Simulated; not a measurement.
According to plane-wave PAW PBEsol, SrTiO3 in the cubic perovskite structure (Pm-3m) relaxes to a = 3.891 Å. Sr has 12 nearest neighbours from 2.75 Å (cuboctahedral); Ti has 6 nearest neighbours from 1.95 Å (octahedral). Against the elements it lies at -3.21 eV/atom, with no fitted shifts.

The Kohn–Sham gap is 1.85 eV (indirect). The valence maximum lies at R and the conduction minimum at Γ. The screened hybrid HSE06 puts the gap at 3.35 eV. Gap from PBEsol with spin–orbit coupling: 1.84 eV.

An equation-of-state fit gives a bulk modulus of 186 GPa. The relaxed-ion elastic constants in GPa are C11 = 350, C12 = 104, C44 = 114. The elastic constants imply a Debye temperature near 692 K. Perturbation theory gives ε∞ = 6.31. Born charges are Sr +2.56, Ti +7.30, O -3.29 e.

Measured, for comparison: gap (eV) 3.59 [indirect; static lattice; as given in Anna Miglio, Véronique Brousseau-Couture, Emile Godbout et al., npj Computational Materials (2020), arXiv:2011.12765] against 1.85 (1.84 with spin–orbit coupling); HSE06 3.35; a (Å) 3.890 [0 K or low temperature; 0 K; as given in D. I. Bilc, R. Orlando, R. Shaltaf et al., Physical Review B (2008), arXiv:0805.0753] against 3.891; ε∞ 5.20 [temperature not stated; as given in Aleksandr Pishtshev, Physica B Condensed Matter (2010), arXiv:1006.0353] against 6.31. The calculation is for a static lattice.

The PBEsol relaxation kept the symmetry of its start. The run is not spin-polarised. The references are the lowest solids computed at this level, not always the standard phases (solids in place of the gases). Spin–orbit coupling is left out wherever it is not named.

Potentials: the later of the program's two PAW sets.
